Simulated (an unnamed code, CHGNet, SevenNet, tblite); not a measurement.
# Rock-salt AgBr, elastic constant C11

Reference value: 63.1 GPa (measured, 195 K, not corrected to a static lattice; as tabulated in Jochym and Parlinski (2001), arXiv:1301.6254).

```csv
level (code),value (GPa),cell (Å³/atom),difference (%)
GFN1-xTB (tblite),85.3,25.17,+35
CHGNet 0.3.0,32.9,25.33,-48
SevenNet-0,52.0,25.08,-17.6
SevenNet-l3i5,47.0,25.06,-26
LDA (unnamed code),96.3,21.76,+53
PBE (unnamed code),52.8,24.91,-16.3
PBEsol (unnamed code),77.7,22.84,+23
B3LYP (VWN-RPA form) (unnamed code),42.2,26.49,-33
HSE06 (unnamed code),53.5,24.78,-15.2
PBE0 (unnamed code),55.3,24.71,-12.4
Hartree–Fock (unnamed code),27.7,30.44,-56
```

The reference is not for a static lattice or low temperature, so close values are not ranked against it. Off by more than 25 %, or 35 % on the side where a correction would as a rule narrow the miss (bounds picked here): Hartree–Fock (-56 %), LDA (+53 %), CHGNet 0.3.0 (-48 %), GFN1-xTB (+35 %), B3LYP (VWN-RPA form) (-33 %), SevenNet-l3i5 (-26 %).

The reference isn't brought to a static lattice, while the calculations are for one, so the differences are not the levels' errors alone. A static lattice is as a rule stiffer than a warm one, by over a tenth in soft solids.  GFN1-xTB: the method was fitted mainly to molecules. GFN1-xTB: the run uses a supercell at the zone centre in place of a k mesh. Each level is taken at its own relaxed cell. K meshes differ between the levels. The unnamed code's density-functional and Hartree–Fock values are scalar-relativistic unless marked +SOC, with PAW data made under PBE.

Machine-learned potentials (CHGNet 0.3.0, SevenNet-0, SevenNet-l3i5) are trained on DFT data: a solid inside that data is no test of them.

Differences are worked out from the printed values.

The unnamed code is an electronic-structure program.
